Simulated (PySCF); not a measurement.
## Cohesive energy of rock-salt KCl: levels of theory against measurement

Reference value: 3.37 ± 0.007 eV/atom (measured, zero-point energy (Debye estimate) added; relative to neutral atoms; as tabulated in Doll and Stoll (1997), arXiv:cond-mat/9707218).

Q: Which of these levels lies farthest from the reference?
A) MP2 (PySCF)
B) Hartree–Fock (PySCF)
C) PBE (PySCF)

A: B, Hartree–Fock (PySCF)

| level (code) | value (eV/atom) | cell (Å³/atom) | error (eV/atom) |
|---|---|---|---|
| PBE (PySCF) | 3.13 ± 0.04 | 32.45 | -0.24 |
| Hartree–Fock (PySCF) | 2.64 ± 0.04 | 34.50 | -0.73 |
| MP2 (PySCF) | 3.51 ± 0.1 | 29.38 | +0.14 |

Hartree–Fock (-0.73 eV/atom) misses by most. MP2 (+0.14 eV/atom) comes out nearer than PBE (-0.24 eV/atom), but within their bars the order of these two isn't settled.

A ± on a computed value is a rough bar: the spread of its extrapolation, a floor set from checks against published values, or a statistical error. Each level is taken at its own relaxed cell.

Differences are worked out from the printed values.
